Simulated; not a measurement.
# AlPH (quartet): correlated methods under varied settings at distance Al1–H3 = 1.614 Å, part 2 of 2

Gaussian basis; the settings change from run to run.

### 7 MRCISD+Q(3,9)/6-31G

in.yaml

```yaml
crystal:
  periodic: [false, false, false]
  atoms:
    - {symbol: Al, position_ang: [0.000000, -0.107696, 1.237712]}
    - {symbol: P, position_ang: [0.000000, 0.051009, -1.143237]}
    - {symbol: H, position_ang: [0.000000, 1.315423, 1.999097]}
basis:
  gaussian: {orbitals: 6-31G}
magnetization: {spin_polarized: false, initial_magnetization: 3}
correlation: {method: fic_mrcisd_q, electrons: outside_noble_gas, active_space: {window: {electrons: 3, orbitals: 9}, states: [{multiplicity: 4, weights: [0.5, 0.5, 0.5, 1]}]}}
```

Run with:

```bash
dft run in.yaml --threads 1 --pin off --events-out ev --progress --plain --max-ram 2393MiB
```

What it wrote:

```text
Functional definition: HF
  name "HF"
  cite "Fock, Z. Phys. 61, 126 (1930) doi:10.1007/BF01340294"
  parent pbe
  exchange = exact_x
  correlation = 0
558 factors; integrals over basis functions are off by at most 1.0e-7 eV
mean field evaluation 1: about -15866.7633 eV, gradient 6.2e0 eV
mean field evaluation 2: about -15866.7668 eV, gradient 6.2e0 eV
mean field evaluation 4: about -15867.4124 eV, gradient 7.6e-1 eV
mean field evaluation 8: about -15867.4322 eV, gradient 2.5e-3 eV
mean field evaluation 16: about -15867.2998 eV, gradient 1.5e0 eV
mean field -15867.43224884 eV, -583.1173798131 hartree, gradient 5.6e-6 eV, S^2 3.750000; 2 other end points of the search recorded, 0 dependent functions left out
reference -15867.43224884 eV, -583.1173798131 hartree; 16, 13 occupied and 12, 15 virtual orbitals, 558 factors
state -15867.29128655 eV, -583.1121995444 hartree
state -15864.88385525 eV, -583.0237280760 hartree
state -15862.90815944 eV, -582.9511225939 hartree
state -15862.83680260 eV, -582.9485002785 hartree
contracted CI cycle   1: correlation 0.00000000 eV, 0.0000000000 hartree, residual 7.92e0 eV
contracted CI cycle   2: correlation -1.79542515 eV, -0.0659806574 hartree, residual 1.77e0 eV
contracted CI cycle   3: correlation -1.90928497 eV, -0.0701649285 hartree, residual 5.28e-1 eV
contracted CI cycle   4: correlation -1.91965101 eV, -0.0705458734 hartree, residual 1.91e-1 eV
contracted CI cycle   5: correlation -1.92124998 eV, -0.0706046345 hartree, residual 7.88e-2 eV
contracted CI cycle   6: correlation -1.92151129 eV, -0.0706142373 hartree, residual 2.99e-2 eV
contracted CI cycle   7: correlation -1.92155149 eV, -0.0706157147 hartree, residual 1.29e-2 eV
contracted CI cycle   8: correlation -1.92155969 eV, -0.0706160163 hartree, residual 6.45e-3 eV
contracted CI cycle   9: correlation -1.92156176 eV, -0.0706160924 hartree, residual 3.28e-3 eV
contracted CI cycle  10: correlation -1.92156226 eV, -0.0706161105 hartree, residual 1.49e-3 eV
state -15867.29128655 eV, -583.1121995444 hartree; corrected -15869.37648688 eV, -583.1888292433 hartree
contracted CI cycle   1: correlation 0.00000000 eV, 0.0000000000 hartree, residual 8.15e0 eV
contracted CI cycle   2: correlation -2.23518690 eV, -0.0821416035 hartree, residual 2.17e0 eV
contracted CI cycle   3: correlation -2.44982129 eV, -0.0900292720 hartree, residual 7.71e-1 eV
contracted CI cycle   4: correlation -2.48489806 eV, -0.0913183195 hartree, residual 4.39e-1 eV
contracted CI cycle   5: correlation -2.50064213 eV, -0.0918969033 hartree, residual 3.46e-1 eV
contracted CI cycle   6: correlation -2.50964753 eV, -0.0922278456 hartree, residual 2.43e-1 eV
contracted CI cycle   7: correlation -2.51336218 eV, -0.0923643564 hartree, residual 1.39e-1 eV
contracted CI cycle   8: correlation -2.51424983 eV, -0.0923969771 hartree, residual 6.07e-2 eV
contracted CI cycle   9: correlation -2.51441869 eV, -0.0924031825 hartree, residual 2.61e-2 eV
contracted CI cycle  10: correlation -2.51445073 eV, -0.0924043599 hartree, residual 1.18e-2 eV
contracted CI cycle  11: correlation -2.51445741 eV, -0.0924046053 hartree, residual 6.15e-3 eV
contracted CI cycle  12: correlation -2.51445942 eV, -0.0924046792 hartree, residual 3.33e-3 eV
contracted CI cycle  13: correlation -2.51445988 eV, -0.0924046963 hartree, residual 1.32e-3 eV
state -15864.88385525 eV, -583.0237280760 hartree; corrected -15868.05721496 eV, -583.1403468942 hartree
contracted CI cycle   1: correlation 0.00000000 eV, 0.0000000000 hartree, residual 7.93e0 eV
contracted CI cycle   2: correlation -1.81888673 eV, -0.0668428546 hartree, residual 2.11e0 eV
contracted CI cycle   3: correlation -2.00696673 eV, -0.0737546669 hartree, residual 8.19e-1 eV
contracted CI cycle   4: correlation -2.05248533 eV, -0.0754274445 hartree, residual 6.29e-1 eV
contracted CI cycle   5: correlation -2.14149074 eV, -0.0786983331 hartree, residual 1.37e0 eV
contracted CI cycle   6: correlation -1.95993756 eV, -0.0720263769 hartree, residual 1.27e0 eV
contracted CI cycle   7: correlation -2.02830991 eV, -0.0745390142 hartree, residual 5.24e-1 eV
contracted CI cycle   8: correlation -2.04132299 eV, -0.0750172363 hartree, residual 2.46e-1 eV
contracted CI cycle   9: correlation -2.04513433 eV, -0.0751573004 hartree, residual 1.70e-1 eV
contracted CI cycle  10: correlation -2.04938132 eV, -0.0753133744 hartree, residual 2.71e-1 eV
contracted CI cycle  11: correlation -2.03130377 eV, -0.0746490366 hartree, residual 7.06e-1 eV
contracted CI cycle  12: correlation -2.04280803 eV, -0.0750718105 hartree, residual 1.58e-1 eV
contracted CI cycle  13: correlation -2.04428686 eV, -0.0751261564 hartree, residual 9.23e-2 eV
contracted CI cycle  14: correlation -2.04495121 eV, -0.0751505707 hartree, residual 6.97e-2 eV
contracted CI cycle  15: correlation -2.04542110 eV, -0.0751678392 hartree, residual 7.43e-2 eV
contracted CI cycle  16: correlation -2.04653654 eV, -0.0752088305 hartree, residual 1.69e-1 eV
contracted CI cycle  17: correlation -2.04395190 eV, -0.0751138468 hartree, residual 1.74e-1 eV
contracted CI cycle  18: correlation -2.04503167 eV, -0.0751535276 hartree, residual 6.88e-2 eV
contracted CI cycle  19: correlation -2.04531395 eV, -0.0751639013 hartree, residual 4.68e-2 eV
contracted CI cycle  20: correlation -2.04546228 eV, -0.0751693523 hartree, residual 3.63e-2 eV
contracted CI cycle  21: correlation -2.04556550 eV, -0.0751731455 hartree, residual 3.02e-2 eV
contracted CI cycle  22: correlation -2.04568209 eV, -0.0751774302 hartree, residual 4.52e-2 eV
contracted CI cycle  23: correlation -2.04527397 eV, -0.0751624320 hartree, residual 1.06e-1 eV
contracted CI cycle  24: correlation -2.04551358 eV, -0.0751712375 hartree, residual 2.43e-2 eV
contracted CI cycle  25: correlation -2.04554237 eV, -0.0751722957 hartree, residual 1.19e-2 eV
contracted CI cycle  26: correlation -2.04554973 eV, -0.0751725659 hartree, residual 6.23e-3 eV
contracted CI cycle  27: correlation -2.04555288 eV, -0.0751726817 hartree, residual 6.16e-3 eV
contracted CI cycle  28: correlation -2.04546997 eV, -0.0751696350 hartree, residual 1.61e-1 eV
contracted CI cycle  29: correlation -2.04554795 eV, -0.0751725005 hartree, residual 4.69e-3 eV
contracted CI cycle  30: correlation -2.04554894 eV, -0.0751725370 hartree, residual 2.09e-3 eV
contracted CI cycle  31: correlation -2.04554920 eV, -0.0751725467 hartree, residual 1.28e-3 eV
contracted CI cycle  32: correlation -2.04554935 eV, -0.0751725520 hartree, residual 1.29e-3 eV
contracted CI cycle  33: correlation -2.04555139 eV, -0.0751726270 hartree, residual 1.88e-2 eV
contracted CI cycle  34: correlation -2.04554912 eV, -0.0751725435 hartree, residual 1.34e-3 eV
contracted CI cycle  35: correlation -2.04554919 eV, -0.0751725461 hartree, residual 6.00e-4 eV
contracted CI cycle  36: correlation -2.04554921 eV, -0.0751725469 hartree, residual 3.98e-4 eV
contracted CI cycle  37: correlation -2.04554922 eV, -0.0751725474 hartree, residual 4.00e-4 eV
contracted CI cycle  38: correlation -2.04554926 eV, -0.0751725486 hartree, residual 9.75e-4 eV
contracted CI cycle  39: correlation -2.04554918 eV, -0.0751725457 hartree, residual 9.36e-4 eV
contracted CI cycle  40: correlation -2.04554921 eV, -0.0751725469 hartree, residual 3.94e-4 eV
contracted CI cycle  41: correlation -2.04554922 eV, -0.0751725473 hartree, residual 2.77e-4 eV
contracted CI cycle  42: correlation -2.04554922 eV, -0.0751725475 hartree, residual 1.96e-4 eV
contracted CI cycle  43: correlation -2.04554923 eV, -0.0751725476 hartree, residual 1.75e-4 eV
contracted CI cycle  44: correlation -2.04554923 eV, -0.0751725478 hartree, residual 2.75e-4 eV
contracted CI cycle  45: correlation -2.04554922 eV, -0.0751725472 hartree, residual 6.01e-4 eV
contracted CI cycle  46: correlation -2.04554923 eV, -0.0751725475 hartree, residual 1.46e-4 eV
contracted CI cycle  47: correlation -2.04554923 eV, -0.0751725476 hartree, residual 8.19e-5 eV
contracted CI cycle  48: correlation -2.04554923 eV, -0.0751725476 hartree, residual 5.15e-5 eV
contracted CI cycle  49: correlation -2.04554923 eV, -0.0751725476 hartree, residual 3.86e-5 eV
contracted CI cycle  50: correlation -2.04554923 eV, -0.0751725476 hartree, residual 1.37e-4 eV
contracted CI cycle  51: correlation -2.04554923 eV, -0.0751725476 hartree, residual 5.00e-5 eV
state -15862.90815944 eV, -582.9511225939 hartree; corrected -15865.27672834 eV, -583.0381658955 hartree
contracted CI cycle   1: correlation 0.00000000 eV, 0.0000000000 hartree, residual 7.92e0 eV
contracted CI cycle   2: correlation -1.79831596 eV, -0.0660868926 hartree, residual 2.11e0 eV
contracted CI cycle   3: correlation -1.97970377 eV, -0.0727527715 hartree, residual 7.84e-1 eV
contracted CI cycle   4: correlation -2.01859957 eV, -0.0741821660 hartree, residual 5.71e-1 eV
contracted CI cycle   5: correlation -2.08554358 eV, -0.0766423131 hartree, residual 1.14e0 eV
contracted CI cycle   6: correlation -1.82402311 eV, -0.0670316128 hartree, residual 1.68e0 eV
contracted CI cycle   7: correlation -1.95456322 eV, -0.0718288736 hartree, residual 8.71e-1 eV
contracted CI cycle   8: correlation -2.01662092 eV, -0.0741094518 hartree, residual 7.41e-1 eV
contracted CI cycle   9: correlation -2.07729193 eV, -0.0763390702 hartree, residual 8.36e-1 eV
contracted CI cycle  10: correlation -2.17807562 eV, -0.0800428026 hartree, residual 1.19e0 eV
contracted CI cycle  11: correlation -1.85632130 eV, -0.0682185495 hartree, residual 1.46e0 eV
contracted CI cycle  12: correlation -1.96032225 eV, -0.0720405141 hartree, residual 8.63e-1 eV
contracted CI cycle  13: correlation -2.05099138 eV, -0.0753725430 hartree, residual 1.05e0 eV
contracted CI cycle  14: correlation -2.17314416 eV, -0.0798615750 hartree, residual 1.15e0 eV
contracted CI cycle  15: correlation -1.69909275 eV, -0.0624405070 hartree, residual 1.97e0 eV
contracted CI cycle  16: correlation -1.84946835 eV, -0.0679667082 hartree, residual 8.75e-1 eV
contracted CI cycle  17: correlation -1.93580300 eV, -0.0711394480 hartree, residual 1.22e0 eV
contracted CI cycle  18: correlation -2.28369940 eV, -0.0839244048 hartree, residual 2.23e0 eV
contracted CI cycle  19: correlation -1.65304198 eV, -0.0607481722 hartree, residual 1.44e0 eV
contracted CI cycle  20: correlation -1.75314450 eV, -0.0644268719 hartree, residual 9.11e-1 eV
contracted CI cycle  21: correlation -1.90937941 eV, -0.0701683990 hartree, residual 1.98e0 eV
contracted CI cycle  22: correlation -2.35270437 eV, -0.0864602911 hartree, residual 1.77e0 eV
contracted CI cycle  23: correlation -1.47788213 eV, -0.0543111664 hartree, residual 2.52e0 eV
contracted CI cycle  24: correlation -1.71132764 eV, -0.0628901308 hartree, residual 9.35e-1 eV
contracted CI cycle  25: correlation -1.77115465 eV, -0.0650887330 hartree, residual 8.89e-1 eV
contracted CI cycle  26: correlation -2.16078430 eV, -0.0794073583 hartree, residual 2.38e0 eV
contracted CI cycle  27: correlation 2.27874980 eV, 0.0837425105 hartree, residual 1.20e1 eV
contracted CI cycle  28: correlation -1.77148953 eV, -0.0651010396 hartree, residual 2.68e0 eV
contracted CI cycle  29: correlation -2.08628045 eV, -0.0766693923 hartree, residual 1.18e0 eV
contracted CI cycle  30: correlation -2.15644062 eV, -0.0792477309 hartree, residual 7.22e-1 eV
contracted CI cycle  31: correlation -2.28717325 eV, -0.0840520668 hartree, residual 1.75e0 eV
contracted CI cycle  32: correlation -1.99459613 eV, -0.0733000558 hartree, residual 1.13e0 eV
contracted CI cycle  33: correlation -2.05522320 eV, -0.0755280594 hartree, residual 4.90e-1 eV
contracted CI cycle  34: correlation -2.07183499 eV, -0.0761385315 hartree, residual 3.22e-1 eV
contracted CI cycle  35: correlation -2.08031497 eV, -0.0764501652 hartree, residual 2.54e-1 eV
contracted CI cycle  36: correlation -2.08752775 eV, -0.0767152297 hartree, residual 2.99e-1 eV
contracted CI cycle  37: correlation -2.09740559 eV, -0.0770782337 hartree, residual 3.71e-1 eV
contracted CI cycle  38: correlation -2.03017665 eV, -0.0746076158 hartree, residual 1.56e0 eV
contracted CI cycle  39: correlation -2.07911594 eV, -0.0764061016 hartree, residual 2.70e-1 eV
contracted CI cycle  40: correlation -2.08407556 eV, -0.0765883641 hartree, residual 1.93e-1 eV
contracted CI cycle  41: correlation -2.08715326 eV, -0.0767014678 hartree, residual 1.49e-1 eV
contracted CI cycle  42: correlation -2.08946510 eV, -0.0767864263 hartree, residual 1.72e-1 eV
contracted CI cycle  43: correlation -2.09665216 eV, -0.0770505456 hartree, residual 4.27e-1 eV
contracted CI cycle  44: correlation -2.07597277 eV, -0.0762905920 hartree, residual 4.88e-1 eV
contracted CI cycle  45: correlation -2.08507536 eV, -0.0766251062 hartree, residual 1.94e-1 eV
contracted CI cycle  46: correlation -2.08743511 eV, -0.0767118253 hartree, residual 1.22e-1 eV
contracted CI cycle  47: correlation -2.08856723 eV, -0.0767534300 hartree, residual 9.85e-2 eV
contracted CI cycle  48: correlation -2.08955384 eV, -0.0767896874 hartree, residual 1.10e-1 eV
contracted CI cycle  49: correlation -2.09258000 eV, -0.0769008965 hartree, residual 2.91e-1 eV
contracted CI cycle  50: correlation -2.08582911 eV, -0.0766528060 hartree, residual 2.36e-1 eV
contracted CI cycle  51: correlation -2.08797371 eV, -0.0767316184 hartree, residual 8.75e-2 eV
contracted CI cycle  52: correlation -2.08842397 eV, -0.0767481653 hartree, residual 4.96e-2 eV
contracted CI cycle  53: correlation -2.08861679 eV, -0.0767552512 hartree, residual 3.86e-2 eV
contracted CI cycle  54: correlation -2.08883825 eV, -0.0767633900 hartree, residual 5.95e-2 eV
contracted CI cycle  55: correlation -2.08534849 eV, -0.0766351433 hartree, residual 6.04e-1 eV
contracted CI cycle  56: correlation -2.08829400 eV, -0.0767433889 hartree, residual 5.42e-2 eV
contracted CI cycle  57: correlation -2.08843284 eV, -0.0767484914 hartree, residual 2.94e-2 eV
contracted CI cycle  58: correlation -2.08849564 eV, -0.0767507992 hartree, residual 2.25e-2 eV
contracted CI cycle  59: correlation -2.08855020 eV, -0.0767528044 hartree, residual 2.51e-2 eV
contracted CI cycle  60: correlation -2.08872776 eV, -0.0767593295 hartree, residual 7.47e-2 eV
contracted CI cycle  61: correlation -2.08836455 eV, -0.0767459816 hartree, residual 5.09e-2 eV
contracted CI cycle  62: correlation -2.08846023 eV, -0.0767494978 hartree, residual 1.91e-2 eV
contracted CI cycle  63: correlation -2.08848023 eV, -0.0767502327 hartree, residual 1.06e-2 eV
contracted CI cycle  64: correlation -2.08848980 eV, -0.0767505845 hartree, residual 9.82e-3 eV
contracted CI cycle  65: correlation -2.08851018 eV, -0.0767513336 hartree, residual 2.07e-2 eV
contracted CI cycle  66: correlation -2.08838243 eV, -0.0767466389 hartree, residual 6.58e-2 eV
contracted CI cycle  67: correlation -2.08846671 eV, -0.0767497361 hartree, residual 1.44e-2 eV
contracted CI cycle  68: correlation -2.08847897 eV, -0.0767501865 hartree, residual 8.92e-3 eV
contracted CI cycle  69: correlation -2.08848440 eV, -0.0767503860 hartree, residual 6.26e-3 eV
contracted CI cycle  70: correlation -2.08848781 eV, -0.0767505115 hartree, residual 5.82e-3 eV
contracted CI cycle  71: correlation -2.08849482 eV, -0.0767507689 hartree, residual 1.22e-2 eV
contracted CI cycle  72: correlation -2.08846795 eV, -0.0767497815 hartree, residual 2.20e-2 eV
contracted CI cycle  73: correlation -2.08848158 eV, -0.0767502826 hartree, residual 6.05e-3 eV
contracted CI cycle  74: correlation -2.08848397 eV, -0.0767503703 hartree, residual 3.96e-3 eV
contracted CI cycle  75: correlation -2.08848516 eV, -0.0767504141 hartree, residual 3.14e-3 eV
contracted CI cycle  76: correlation -2.08848607 eV, -0.0767504474 hartree, residual 3.09e-3 eV
contracted CI cycle  77: correlation -2.08848851 eV, -0.0767505372 hartree, residual 8.44e-3 eV
contracted CI cycle  78: correlation -2.08848311 eV, -0.0767503387 hartree, residual 6.54e-3 eV
contracted CI cycle  79: correlation -2.08848459 eV, -0.0767503930 hartree, residual 2.33e-3 eV
contracted CI cycle  80: correlation -2.08848489 eV, -0.0767504041 hartree, residual 1.39e-3 eV
contracted CI cycle  81: correlation -2.08848505 eV, -0.0767504101 hartree, residual 1.26e-3 eV
contracted CI cycle  82: correlation -2.08848530 eV, -0.0767504190 hartree, residual 2.12e-3 eV
contracted CI cycle  83: correlation -2.08848326 eV, -0.0767503443 hartree, residual 1.03e-2 eV
contracted CI cycle  84: correlation -2.08848476 eV, -0.0767503995 hartree, residual 1.53e-3 eV
contracted CI cycle  85: correlation -2.08848488 eV, -0.0767504038 hartree, residual 7.96e-4 eV
contracted CI cycle  86: correlation -2.08848493 eV, -0.0767504054 hartree, residual 5.74e-4 eV
contracted CI cycle  87: correlation -2.08848496 eV, -0.0767504067 hartree, residual 6.67e-4 eV
contracted CI cycle  88: correlation -2.08848513 eV, -0.0767504128 hartree, residual 2.62e-3 eV
contracted CI cycle  89: correlation -2.08848484 eV, -0.0767504022 hartree, residual 1.17e-3 eV
contracted CI cycle  90: correlation -2.08848489 eV, -0.0767504042 hartree, residual 4.99e-4 eV
contracted CI cycle  91: correlation -2.08848491 eV, -0.0767504048 hartree, residual 3.50e-4 eV
contracted CI cycle  92: correlation -2.08848492 eV, -0.0767504052 hartree, residual 3.30e-4 eV
contracted CI cycle  93: correlation -2.08848494 eV, -0.0767504057 hartree, residual 4.96e-4 eV
contracted CI cycle  94: correlation -2.08848402 eV, -0.0767503720 hartree, residual 1.98e-2 eV
contracted CI cycle  95: correlation -2.08848490 eV, -0.0767504044 hartree, residual 4.69e-4 eV
contracted CI cycle  96: correlation -2.08848491 eV, -0.0767504048 hartree, residual 2.46e-4 eV
contracted CI cycle  97: correlation -2.08848492 eV, -0.0767504050 hartree, residual 1.81e-4 eV
contracted CI cycle  98: correlation -2.08848492 eV, -0.0767504051 hartree, residual 1.63e-4 eV
contracted CI cycle  99: correlation -2.08848492 eV, -0.0767504053 hartree, residual 2.91e-4 eV
contracted CI cycle 100: correlation -2.08848490 eV, -0.0767504043 hartree, residual 1.02e-3 eV
contracted CI cycle 101: correlation -2.08848491 eV, -0.0767504049 hartree, residual 1.98e-4 eV
contracted CI cycle 102: correlation -2.08848492 eV, -0.0767504050 hartree, residual 1.13e-4 eV
contracted CI cycle 103: correlation -2.08848492 eV, -0.0767504050 hartree, residual 8.46e-5 eV
contracted CI cycle 104: correlation -2.08848492 eV, -0.0767504051 hartree, residual 8.45e-5 eV
contracted CI cycle 105: correlation -2.08848492 eV, -0.0767504051 hartree, residual 2.33e-4 eV
contracted CI cycle 106: correlation -2.08848491 eV, -0.0767504050 hartree, residual 1.77e-4 eV
contracted CI cycle 107: correlation -2.08848492 eV, -0.0767504050 hartree, residual 6.50e-5 eV
contracted CI cycle 108: correlation -2.08848492 eV, -0.0767504050 hartree, residual 3.79e-5 eV
contracted CI cycle 109: correlation -2.08848492 eV, -0.0767504050 hartree, residual 3.13e-5 eV
contracted CI cycle 110: correlation -2.08848492 eV, -0.0767504050 hartree, residual 5.82e-5 eV
contracted CI cycle 111: correlation -2.08848492 eV, -0.0767504050 hartree, residual 1.83e-4 eV
contracted CI cycle 112: correlation -2.08848492 eV, -0.0767504050 hartree, residual 3.81e-5 eV
contracted CI cycle 113: correlation -2.08848492 eV, -0.0767504050 hartree, residual 2.27e-5 eV
contracted CI cycle 114: correlation -2.08848492 eV, -0.0767504050 hartree, residual 1.70e-5 eV
contracted CI cycle 115: correlation -2.08848492 eV, -0.0767504050 hartree, residual 1.86e-5 eV
contracted CI cycle 116: correlation -2.08848492 eV, -0.0767504050 hartree, residual 6.01e-5 eV
contracted CI cycle 117: correlation -2.08848492 eV, -0.0767504050 hartree, residual 3.42e-5 eV
contracted CI cycle 118: correlation -2.08848492 eV, -0.0767504050 hartree, residual 1.43e-5 eV
contracted CI cycle 119: correlation -2.08848492 eV, -0.0767504050 hartree, residual 1.03e-5 eV
contracted CI cycle 120: correlation -2.08848492 eV, -0.0767504050 hartree, residual 9.08e-6 eV
contracted CI cycle 121: correlation -2.08848492 eV, -0.0767504050 hartree, residual 1.22e-5 eV
contracted CI cycle 122: correlation -2.08848492 eV, -0.0767504050 hartree, residual 9.88e-5 eV
contracted CI cycle 123: correlation -2.08848492 eV, -0.0767504050 hartree, residual 1.53e-5 eV
contracted CI cycle 124: correlation -2.08848492 eV, -0.0767504050 hartree, residual 7.49e-6 eV
contracted CI cycle 125: correlation -2.08848492 eV, -0.0767504050 hartree, residual 5.18e-6 eV
contracted CI cycle 126: correlation -2.08848492 eV, -0.0767504050 hartree, residual 4.71e-6 eV
contracted CI cycle 127: correlation -2.08848492 eV, -0.0767504050 hartree, residual 6.64e-6 eV
contracted CI cycle 128: correlation -2.08848492 eV, -0.0767504050 hartree, residual 2.11e-4 eV
contracted CI cycle 129: correlation -2.08848492 eV, -0.0767504050 hartree, residual 5.96e-6 eV
contracted CI cycle 130: correlation -2.08848492 eV, -0.0767504050 hartree, residual 2.82e-6 eV
contracted CI cycle 131: correlation -2.08848492 eV, -0.0767504050 hartree, residual 1.84e-6 eV
state -15862.83680260 eV, -582.9485002785 hartree; corrected -15865.96651529 eV, -583.0635150987 hartree
Total energy: -15866.92869215 eV, -583.0988744461 hartree
```

It took 11 s on 1 thread of Arm Neoverse V2, shared host; peak memory 0.3 GiB.

From the report: 44 determinants; active occupations (of the averaged states) 0.80, 0.78, 0.77, 0.62, 0.03, 0.00, 0.00, 0.00, 0.00.

### 8 The runs in one table

Where basis and cores are those of an earlier FCI/6-31G run (-15869.3586 eV), and the state is the same kind, the miss against it is given. † marks a result that the program doubts.

| level | correlated | functions | energy (eV) | from FCI (meV) | time |
| --- | --- | --- | --- | --- | --- |
| CCSD(T)/STO-3G (on r2SCAN orbitals) | all | 19 | -15686.0324 |  | 1.1 s |
| BCCD on UHF/6-31G | outside noble gas | 28 | -15869.2963 | 62.3 | 0.66 s |
| MRCISD+Q(5,4)/STO-3G † | all | 19 | -15686.0314 |  | 0.51 s |
| CCSD(T) on ROHF/aug-cc-pVDZ | valence | 63 | -15873.8621 |  | 3.3 s |
| MRCISD+Q(7,8)/6-31G (lowest root of an average) | outside noble gas | 28 | -15869.3498 |  | 6 s |
| MRCISD+Q(3,9)/6-31G (mean of several states) | outside noble gas | 28 | -15866.9287 |  | 11 s |

### 9 Results

What follows sums up all 2 parts.

```
quantity                                               value
    runs                                                   6
quickest                      MRCISD+Q(5,4)/STO-3G †, 0.51 s
 slowest  MRCISD+Q(3,9)/6-31G (mean of several states), 11 s
```

Total energies in different bases, with other cores or another treatment of relativity can't be set against each other. MRCISD+Q(3,9)/6-31G (mean of several states) took 22 times as long as MRCISD+Q(5,4)/STO-3G †; the jobs differ in more than the method.
